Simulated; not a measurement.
**SiPO (doublet): PBE, r2SCAN, PBE0, B3LYP, r2SCANh over vertical spin and charge gaps and displaced geometries, cc-pVDZ**

How well do these functionals follow the top wave-function level for SiPO (doublet) over vertical spin and charge gaps and displaced geometries?

Computed with an electronic-structure code, Gaussian basis. Level: cc-pVDZ, all electrons in the functionals.

Plan: PBE, r2SCAN, PBE0, B3LYP, r2SCANh, at charge 0, doublet; charge 0, quartet; charge 1, singlet; charge 1, triplet; displaced geometry v1; displaced geometry v2 (not every functional at every point).

34 further runs of the same task are left out: 8 for a known fault of the program, 13 that didn't finish, 13 set aside as unsound or not needed. Runs told in other sessions of the task aren't counted.

## Step 1: What is computed

The geometry is a PBE0/def2-TZVP stationary point (not a proven minimum).

3 atoms, charge 0, spin multiplicity 2.

Atoms are counted from 1 here; the program's logs count them from 0.

Bond lengths: P1–O2 1.620 Å, O2–Si3 1.627 Å. Angles: P1–O2–Si3 180.0°.

As a file:

```xyz
3
OPSi
P     0.00000    0.00000   -1.62210
O     0.00000    0.00000   -0.00260
Si    0.00000    0.00000    1.62470
```

No dispersion term is added. B3LYP takes the VWN-RPA correlation.

The geometry shown and the zero of energy belong to the point charge 0, doublet. The yardstick, UCCSD(T), and other wave-function levels (R restricted, U unrestricted, valence and pair active spaces) come from earlier runs.

## Step 2: PBE, charge 0, doublet

File in.yaml:

```yaml
crystal:
  periodic: [false, false, false]
  atoms:
    - {symbol: P, position_ang: [0.000000, 0.000000, -1.622100]}
    - {symbol: O, position_ang: [0.000000, 0.000000, -0.002600]}
    - {symbol: Si, position_ang: [0.000000, 0.000000, 1.624700]}
basis:
  gaussian: {orbitals: cc-pVDZ}
magnetization: {spin_polarized: true, initial_magnetization: 1}
hamiltonian: {xc: {name: PBE}}
output: {orbitals: {seedname: orbitals}}
```

Launch:

```
dft run in.yaml --threads 1 --pin off --events-out ev --progress --plain --max-ram 2393MiB
```

The program printed, cut to the lines that bear on the results:

```text
Functional definition: PBE
  name "PBE"
  cite "Perdew, Burke & Ernzerhof, Phys. Rev. Lett. 77, 3865 (1996) doi:10.1103/PhysRevLett.77.3865"
  parent pbe
[...]
506 factors; integrals over basis functions are off by at most 6.8e-4 eV
[...]
mean field -19200.79596281 eV, -705.6162368662 hartree, gradient 2.6e-5 eV, S^2 1.022389; 8 other end points of the search recorded, 0 dependent functions left out
reference -19200.79599192 eV, -705.6162379361 hartree; 19, 18 occupied and 31, 32 virtual orbitals, 506 factors
Total energy: -19200.79599192 eV, -705.6162379361 hartree
```

It took 10 s on 1 thread of Arm Neoverse V1, shared host.

From the report: ⟨S²⟩ of the determinant 1.022 (pure doublet: 0.75).

## Step 3: PBE, charge 0, quartet

Changes to in.yaml since step 2:

```diff
@@ -8,3 +8,3 @@
   gaussian: {orbitals: cc-pVDZ}
-magnetization: {spin_polarized: true, initial_magnetization: 1}
+magnetization: {spin_polarized: true, initial_magnetization: 3}
 hamiltonian: {xc: {name: PBE}}
```

Launched as before.

The program printed, cut to the lines that bear on the results:

```text
Functional definition: PBE
  name "PBE"
  cite "Perdew, Burke & Ernzerhof, Phys. Rev. Lett. 77, 3865 (1996) doi:10.1103/PhysRevLett.77.3865"
  parent pbe
[...]
506 factors; integrals over basis functions are off by at most 6.8e-4 eV
[...]
mean field -19200.22406214 eV, -705.5952199043 hartree, gradient 8.3e-5 eV, S^2 3.758772; 1 other end points of the search recorded, 0 dependent functions left out
reference -19200.22409252 eV, -705.5952210209 hartree; 20, 17 occupied and 30, 33 virtual orbitals, 506 factors
Total energy: -19200.22409252 eV, -705.5952210209 hartree
```

Wall time 2 s (1 thread of Arm Neoverse V1, shared host).

From the report: ⟨S²⟩ of the determinant 3.759 (pure quartet: 3.75).

From charge 0, doublet: +55.2 kJ/mol.

## Step 4: PBE, charge 1, singlet

Changes to in.yaml since step 3:

```diff
@@ -8,3 +8,4 @@
   gaussian: {orbitals: cc-pVDZ}
-magnetization: {spin_polarized: true, initial_magnetization: 3}
+total_charge: 1
+magnetization: {spin_polarized: true, initial_magnetization: 0}
 hamiltonian: {xc: {name: PBE}}
```

The command is unchanged.

The program printed, cut to the lines that bear on the results:

```text
Functional definition: PBE
  name "PBE"
  cite "Perdew, Burke & Ernzerhof, Phys. Rev. Lett. 77, 3865 (1996) doi:10.1103/PhysRevLett.77.3865"
  parent pbe
[...]
506 factors; integrals over basis functions are off by at most 6.8e-4 eV
[...]
mean field -19193.71799844 eV, -705.3561264732 hartree, gradient 5.5e-6 eV, S^2 1.008402; 8 other end points of the search recorded, 0 dependent functions left out
reference -19193.71802592 eV, -705.3561274831 hartree; 18, 18 occupied and 32, 32 virtual orbitals, 506 factors
Total energy: -19193.71802592 eV, -705.3561274831 hartree
```

It took 12 s on 1 thread of Arm Neoverse V1, shared host.

From the report: ⟨S²⟩ of the determinant 1.008 (pure singlet: 0.00). The determinant of PBE (⟨S²⟩ 1.01) is far from a pure spin state, so its energy mixes those of several spin states; that is harmless only where they are near-degenerate.

From charge 0, doublet: +682.9 kJ/mol.

## Step 5: PBE, charge 1, triplet

Changes to in.yaml since step 4:

```diff
@@ -9,3 +9,3 @@
 total_charge: 1
-magnetization: {spin_polarized: true, initial_magnetization: 0}
+magnetization: {spin_polarized: true, initial_magnetization: 2}
 hamiltonian: {xc: {name: PBE}}
```

Launched as before.

The program printed, cut to the lines that bear on the results:

```text
Functional definition: PBE
  name "PBE"
  cite "Perdew, Burke & Ernzerhof, Phys. Rev. Lett. 77, 3865 (1996) doi:10.1103/PhysRevLett.77.3865"
  parent pbe
[...]
506 factors; integrals over basis functions are off by at most 6.8e-4 eV
[...]
mean field -19193.99953619 eV, -705.3664727949 hartree, gradient 2.7e-5 eV, S^2 2.009103; 4 other end points of the search recorded, 0 dependent functions left out
reference -19193.99956499 eV, -705.3664738533 hartree; 19, 17 occupied and 31, 33 virtual orbitals, 506 factors
Total energy: -19193.99956499 eV, -705.3664738533 hartree
```

It took 3.3 s on 1 thread of Arm Neoverse V1, shared host.

From the report: ⟨S²⟩ of the determinant 2.009 (pure triplet: 2.00).

From charge 0, doublet: +655.8 kJ/mol.

## Step 6: PBE, displaced geometry v1

File in.yaml:

```yaml
crystal:
  periodic: [false, false, false]
  atoms:
    - {symbol: P, position_ang: [-0.015433, -0.009008, -1.600460]}
    - {symbol: O, position_ang: [-0.016266, -0.025151, 0.007887]}
    - {symbol: Si, position_ang: [0.031698, 0.034159, 1.592573]}
basis:
  gaussian: {orbitals: cc-pVDZ}
magnetization: {spin_polarized: true, initial_magnetization: 1}
hamiltonian: {xc: {name: PBE}}
output: {orbitals: {seedname: orbitals}}
```

Same command.

The program printed, cut to the lines that bear on the results:

```text
Functional definition: PBE
  name "PBE"
  cite "Perdew, Burke & Ernzerhof, Phys. Rev. Lett. 77, 3865 (1996) doi:10.1103/PhysRevLett.77.3865"
  parent pbe
[...]
506 factors; integrals over basis functions are off by at most 6.6e-4 eV
[...]
mean field -19200.67797946 eV, -705.6119010580 hartree, gradient 8.2e-6 eV, S^2 0.977304; 13 other end points of the search recorded, 0 dependent functions left out
reference -19200.67800836 eV, -705.6119021204 hartree; 19, 18 occupied and 31, 32 virtual orbitals, 506 factors
Total energy: -19200.67800836 eV, -705.6119021204 hartree
```

Run time: 23 s. Hardware: 1 thread of Arm Neoverse V1, shared host.

From the report: ⟨S²⟩ of the determinant 0.977 (pure doublet: 0.75).

From charge 0, doublet: +11.4 kJ/mol.

## Step 7: PBE, displaced geometry v2

File in.yaml:

```yaml
crystal:
  periodic: [false, false, false]
  atoms:
    - {symbol: P, position_ang: [0.084376, 0.005225, -1.627102]}
    - {symbol: O, position_ang: [-0.080498, 0.013599, 0.003991]}
    - {symbol: Si, position_ang: [-0.003878, -0.018825, 1.623111]}
basis:
  gaussian: {orbitals: cc-pVDZ}
magnetization: {spin_polarized: true, initial_magnetization: 1}
hamiltonian: {xc: {name: PBE}}
output: {orbitals: {seedname: orbitals}}
```

Launched as before.

The program printed, cut to the lines that bear on the results:

```text
Functional definition: PBE
  name "PBE"
  cite "Perdew, Burke & Ernzerhof, Phys. Rev. Lett. 77, 3865 (1996) doi:10.1103/PhysRevLett.77.3865"
  parent pbe
[...]
506 factors; integrals over basis functions are off by at most 6.9e-4 eV
[...]
mean field -19200.79983063 eV, -705.6163790059 hartree, gradient 2.3e-6 eV, S^2 1.028445; 9 other end points of the search recorded, 0 dependent functions left out
reference -19200.79985963 eV, -705.6163800718 hartree; 19, 18 occupied and 31, 32 virtual orbitals, 506 factors
Total energy: -19200.79985963 eV, -705.6163800718 hartree
```

Run time: 16 s. Hardware: 1 thread of Arm Neoverse V1, shared host.

From the report: ⟨S²⟩ of the determinant 1.028 (pure doublet: 0.75).

From charge 0, doublet: -0.4 kJ/mol.

## Step 8: r2SCAN, charge 0, doublet

File in.yaml:

```yaml
crystal:
  periodic: [false, false, false]
  atoms:
    - {symbol: P, position_ang: [0.000000, 0.000000, -1.622100]}
    - {symbol: O, position_ang: [0.000000, 0.000000, -0.002600]}
    - {symbol: Si, position_ang: [0.000000, 0.000000, 1.624700]}
basis:
  gaussian: {orbitals: cc-pVDZ}
magnetization: {spin_polarized: true, initial_magnetization: 1}
hamiltonian: {xc: {name: r2SCAN}}
output: {forces: true}
```

Launched as before.

The program printed:

```text
Functional definition: r2SCAN
  name "r2SCAN"
  cite "Furness, Kaplan, Ning, Perdew & Sun, J. Phys. Chem. Lett. 11, 8208 (2020) doi:10.1021/acs.jpclett.0c02405"
  cite "Furness, Kaplan, Ning, Perdew & Sun, J. Phys. Chem. Lett. 11, 9248 (2020) doi:10.1021/acs.jpclett.0c03077"
  parent r2scan
  parameter k0 = 0.174
  parameter k1 = 0.065
  parameter a1 = 4.9479
  exchange = r2scan_x(k0 = k0, k1 = k1, a1 = a1)
  correlation = r2scan_c
506 factors; integrals over basis functions are off by at most 6.8e-4 eV
mean field evaluation 1: about -19202.0911 eV, gradient 3.5e1 eV
mean field evaluation 2: about -19132.9543 eV, gradient 1.1e2 eV
mean field evaluation 4: about -19190.5427 eV, gradient 3.9e1 eV
mean field evaluation 8: about -19208.4973 eV, gradient 2.0e0 eV
mean field evaluation 16: about -19208.5742 eV, gradient 1.9e-3 eV
mean field evaluation 32: about -19208.5742 eV, gradient 1.4e-2 eV
mean field evaluation 64: about -19207.7414 eV, gradient 2.4e0 eV
mean field evaluation 96: about -19204.2388 eV, gradient 1.4e1 eV
mean field -19208.57419995 eV, -705.9020818091 hartree, gradient 8.4e-5 eV, S^2 1.300199; 10 other end points of the search recorded, 0 dependent functions left out
the calculation of the forces begins
reference -19208.57420891 eV, -705.9020821383 hartree; 19, 18 occupied and 31, 32 virtual orbitals, 506 factors
Total energy: -19208.57420891 eV, -705.9020821383 hartree
Atom 0 at     0.000000     0.000000    -1.622100 Å, force    -0.000000    -0.000000    -1.507246 eV/Å
Atom 1 at     0.000000     0.000000    -0.002600 Å, force     0.000000     0.000000     0.296023 eV/Å
Atom 2 at     0.000000     0.000000     1.624700 Å, force    -0.000000    -0.000000     1.211223 eV/Å
Dipole moment:    -0.000000     0.000000     0.227822 e Å
```

Run time: 19 s. Hardware: 1 thread of Arm Neoverse V1, shared host.

From the report: ⟨S²⟩ of the determinant 1.300 (pure doublet: 0.75). The determinant of r2SCAN (⟨S²⟩ 1.30) is far from a pure spin state, so its energy mixes those of several spin states; that is harmless only where they are near-degenerate.

## Step 9: r2SCAN, charge 0, quartet

Changes to in.yaml since step 8:

```diff
@@ -8,4 +8,3 @@
   gaussian: {orbitals: cc-pVDZ}
-magnetization: {spin_polarized: true, initial_magnetization: 1}
+magnetization: {spin_polarized: true, initial_magnetization: 3}
 hamiltonian: {xc: {name: r2SCAN}}
-output: {forces: true}
```

The command is unchanged.

The program printed, cut to the lines that bear on the results:

```text
Functional definition: r2SCAN
  name "r2SCAN"
  cite "Furness, Kaplan, Ning, Perdew & Sun, J. Phys. Chem. Lett. 11, 8208 (2020) doi:10.1021/acs.jpclett.0c02405"
  cite "Furness, Kaplan, Ning, Perdew & Sun, J. Phys. Chem. Lett. 11, 9248 (2020) doi:10.1021/acs.jpclett.0c03077"
  parent r2scan
[...]
506 factors; integrals over basis functions are off by at most 6.8e-4 eV
[...]
mean field -19208.14944803 eV, -705.8864724637 hartree, gradient 7.5e-5 eV, S^2 3.769902; 1 other end points of the search recorded, 0 dependent functions left out
reference -19208.14945722 eV, -705.8864728013 hartree; 20, 17 occupied and 30, 33 virtual orbitals, 506 factors
Total energy: -19208.14945722 eV, -705.8864728013 hartree
```

It took 4.5 s on 1 thread of Arm Neoverse V1, shared host.

From the report: ⟨S²⟩ of the determinant 3.770 (pure quartet: 3.75).

From charge 0, doublet: +41.0 kJ/mol.

## Step 10: r2SCAN, charge 1, singlet

Changes to in.yaml since step 9:

```diff
@@ -8,3 +8,4 @@
   gaussian: {orbitals: cc-pVDZ}
-magnetization: {spin_polarized: true, initial_magnetization: 3}
+total_charge: 1
+magnetization: {spin_polarized: true, initial_magnetization: 0}
 hamiltonian: {xc: {name: r2SCAN}}
```

Same command.

The program printed, cut to the lines that bear on the results:

```text
Functional definition: r2SCAN
  name "r2SCAN"
  cite "Furness, Kaplan, Ning, Perdew & Sun, J. Phys. Chem. Lett. 11, 8208 (2020) doi:10.1021/acs.jpclett.0c02405"
  cite "Furness, Kaplan, Ning, Perdew & Sun, J. Phys. Chem. Lett. 11, 9248 (2020) doi:10.1021/acs.jpclett.0c03077"
  parent r2scan
[...]
506 factors; integrals over basis functions are off by at most 6.8e-4 eV
[...]
mean field -19201.44057442 eV, -705.6399259059 hartree, gradient 8.8e-6 eV, S^2 1.018196; 6 other end points of the search recorded, 0 dependent functions left out
reference -19201.44058401 eV, -705.6399262584 hartree; 18, 18 occupied and 32, 32 virtual orbitals, 506 factors
Total energy: -19201.44058401 eV, -705.6399262584 hartree
```

Run time: 28 s. Hardware: 1 thread of Arm Neoverse V1, shared host.

From the report: ⟨S²⟩ of the determinant 1.018 (pure singlet: 0.00). The determinant of r2SCAN (⟨S²⟩ 1.02) is far from a pure spin state, so its energy mixes those of several spin states; that is harmless only where they are near-degenerate.

From charge 0, doublet: +688.3 kJ/mol.

## Step 11: r2SCAN, charge 1, triplet

Changes to in.yaml since step 10:

```diff
@@ -9,3 +9,4 @@
 total_charge: 1
-magnetization: {spin_polarized: true, initial_magnetization: 0}
+magnetization: {spin_polarized: true, initial_magnetization: 2}
 hamiltonian: {xc: {name: r2SCAN}}
+output: {forces: true}
```

Launched as before.

The program printed:

```text
Functional definition: r2SCAN
  name "r2SCAN"
  cite "Furness, Kaplan, Ning, Perdew & Sun, J. Phys. Chem. Lett. 11, 8208 (2020) doi:10.1021/acs.jpclett.0c02405"
  cite "Furness, Kaplan, Ning, Perdew & Sun, J. Phys. Chem. Lett. 11, 9248 (2020) doi:10.1021/acs.jpclett.0c03077"
  parent r2scan
  parameter k0 = 0.174
  parameter k1 = 0.065
  parameter a1 = 4.9479
  exchange = r2scan_x(k0 = k0, k1 = k1, a1 = a1)
  correlation = r2scan_c
506 factors; integrals over basis functions are off by at most 6.8e-4 eV
mean field evaluation 1: about -19184.4644 eV, gradient 6.6e1 eV
mean field evaluation 2: about -19029.3225 eV, gradient 1.5e2 eV
mean field evaluation 4: about -19188.8458 eV, gradient 3.4e1 eV
mean field evaluation 8: about -19201.7264 eV, gradient 3.7e-1 eV
mean field evaluation 16: about -19201.7278 eV, gradient 1.1e-4 eV
mean field -19201.72784750 eV, -705.6504829972 hartree, gradient 3.3e-5 eV, S^2 2.019638; 0 other end points of the search recorded, 0 dependent functions left out
the calculation of the forces begins
reference -19201.72785730 eV, -705.6504833570 hartree; 19, 17 occupied and 31, 33 virtual orbitals, 506 factors
Total energy: -19201.72785730 eV, -705.6504833570 hartree
Atom 0 at     0.000000     0.000000    -1.622100 Å, force    -0.000000    -0.000000    -1.851100 eV/Å
Atom 1 at     0.000000     0.000000    -0.002600 Å, force     0.000000     0.000000     1.473542 eV/Å
Atom 2 at     0.000000     0.000000     1.624700 Å, force    -0.000000    -0.000000     0.377558 eV/Å
Dipole moment:    -0.000000     0.000000     0.553023 e Å
```

Run time: 3.8 s. Hardware: 1 thread of Arm Neoverse V1, shared host.

From the report: ⟨S²⟩ of the determinant 2.020 (pure triplet: 2.00).

From charge 0, doublet: +660.6 kJ/mol.

## Step 12: r2SCAN, displaced geometry v1

File in.yaml:

```yaml
crystal:
  periodic: [false, false, false]
  atoms:
    - {symbol: P, position_ang: [-0.015433, -0.009008, -1.600460]}
    - {symbol: O, position_ang: [-0.016266, -0.025151, 0.007887]}
    - {symbol: Si, position_ang: [0.031698, 0.034159, 1.592573]}
basis:
  gaussian: {orbitals: cc-pVDZ}
magnetization: {spin_polarized: true, initial_magnetization: 1}
hamiltonian: {xc: {name: r2SCAN}}
output: {forces: true}
```

Same command.

The program printed:

```text
Functional definition: r2SCAN
  name "r2SCAN"
  cite "Furness, Kaplan, Ning, Perdew & Sun, J. Phys. Chem. Lett. 11, 8208 (2020) doi:10.1021/acs.jpclett.0c02405"
  cite "Furness, Kaplan, Ning, Perdew & Sun, J. Phys. Chem. Lett. 11, 9248 (2020) doi:10.1021/acs.jpclett.0c03077"
  parent r2scan
  parameter k0 = 0.174
  parameter k1 = 0.065
  parameter a1 = 4.9479
  exchange = r2scan_x(k0 = k0, k1 = k1, a1 = a1)
  correlation = r2scan_c
506 factors; integrals over basis functions are off by at most 6.6e-4 eV
mean field evaluation 1: about -19202.2243 eV, gradient 3.5e1 eV
mean field evaluation 2: about -19138.7940 eV, gradient 1.0e2 eV
mean field evaluation 4: about -19188.5984 eV, gradient 4.0e1 eV
mean field evaluation 8: about -19208.3961 eV, gradient 1.9e0 eV
mean field evaluation 16: about -19208.4714 eV, gradient 1.7e-3 eV
mean field evaluation 32: about -19208.4714 eV, gradient 1.3e-3 eV
mean field evaluation 64: about -19208.4721 eV, gradient 2.4e-3 eV
mean field evaluation 96: about -19208.4550 eV, gradient 1.1e0 eV
mean field evaluation 128: about -19208.4646 eV, gradient 3.7e-1 eV
mean field evaluation 160: about -19208.3265 eV, gradient 4.4e-2 eV
mean field evaluation 192: about -19208.3266 eV, gradient 6.4e-3 eV
mean field evaluation 224: about -19208.4721 eV, gradient 2.0e-3 eV
mean field evaluation 256: about -19208.3260 eV, gradient 2.5e-4 eV
mean field -19208.47213027 eV, -705.8983308175 hartree, gradient 2.2e-10 eV, S^2 1.254711; 13 other end points of the search recorded, 0 dependent functions left out
the calculation of the forces begins
reference -19208.47213917 eV, -705.8983311446 hartree; 19, 18 occupied and 31, 32 virtual orbitals, 506 factors
Total energy: -19208.47213917 eV, -705.8983311446 hartree
Atom 0 at    -0.015433    -0.009008    -1.600460 Å, force    -0.029036    -0.025035    -2.135801 eV/Å
Atom 1 at    -0.016266    -0.025151     0.007887 Å, force    -0.023535    -0.030633    -0.611817 eV/Å
Atom 2 at     0.031698     0.034159     1.592573 Å, force     0.052571     0.055669     2.747618 eV/Å
Dipole moment:     0.008294     0.010563     0.240750 e Å
```

It took 2.4 min on 1 thread of Arm Neoverse V1, shared host.

From the report: ⟨S²⟩ of the determinant 1.255 (pure doublet: 0.75). The determinant of r2SCAN (⟨S²⟩ 1.25) is far from a pure spin state, so its energy mixes those of several spin states; that is harmless only where they are near-degenerate.

From charge 0, doublet: +9.8 kJ/mol.

## Step 13: r2SCAN, displaced geometry v2

File in.yaml:

```yaml
crystal:
  periodic: [false, false, false]
  atoms:
    - {symbol: P, position_ang: [0.084376, 0.005225, -1.627102]}
    - {symbol: O, position_ang: [-0.080498, 0.013599, 0.003991]}
    - {symbol: Si, position_ang: [-0.003878, -0.018825, 1.623111]}
basis:
  gaussian: {orbitals: cc-pVDZ}
magnetization: {spin_polarized: true, initial_magnetization: 1}
hamiltonian: {xc: {name: r2SCAN}}
```

Launched as before.

The program printed, cut to the lines that bear on the results:

```text
Functional definition: r2SCAN
  name "r2SCAN"
  cite "Furness, Kaplan, Ning, Perdew & Sun, J. Phys. Chem. Lett. 11, 8208 (2020) doi:10.1021/acs.jpclett.0c02405"
  cite "Furness, Kaplan, Ning, Perdew & Sun, J. Phys. Chem. Lett. 11, 9248 (2020) doi:10.1021/acs.jpclett.0c03077"
  parent r2scan
[...]
506 factors; integrals over basis functions are off by at most 6.9e-4 eV
[...]
mean field -19208.57599997 eV, -705.9021479586 hartree, gradient 8.4e-6 eV, S^2 1.294818; 9 other end points of the search recorded, 0 dependent functions left out
reference -19208.57600896 eV, -705.9021482887 hartree; 19, 18 occupied and 31, 32 virtual orbitals, 506 factors
Total energy: -19208.57600896 eV, -705.9021482887 hartree
```

Run time: 42 s. Hardware: 1 thread of Arm Neoverse V1, shared host.

From the report: ⟨S²⟩ of the determinant 1.295 (pure doublet: 0.75). The determinant of r2SCAN (⟨S²⟩ 1.29) is far from a pure spin state, so its energy mixes those of several spin states; that is harmless only where they are near-degenerate.

From charge 0, doublet: -0.2 kJ/mol.

(Part 1 of 3 ends here.)
